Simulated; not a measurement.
Cr (bcc (W type), Im-3m) is relaxed with r²SCAN+D4 (plane waves, PAW). What lattice parameters of the conventional cell result?

a = 2.948 Å.

These are the values of the symmetrised cell.

Measured, for comparison: a (Å) 2.877 [static lattice; 0 K; as given in H. Levämäki, M. P. J. Punkkinen, K. Kokko et al., Physical Review B (2014), arXiv:1402.3671] against 2.948. The calculation is for a static lattice.

Symmetry was held in the r²SCAN+D4 relaxation, as lowered by the spin order. Magnetic state: antiferromagnetic, chosen from 4 collinear starts compared on coarse meshes (ties went to the first, and starts can fall back to one state), not a proven ground state. Textbook magnetic order: a spin-density-wave antiferromagnet. Other orbital occupations within this spin state were not tried. The pairwise dispersion correction was not fitted to metals.

Potentials: the earlier of the program's two PAW sets. The files were generated under PBE; for other functionals the program regenerates the frozen cores, and for LDA and PBEsol the local potential too.
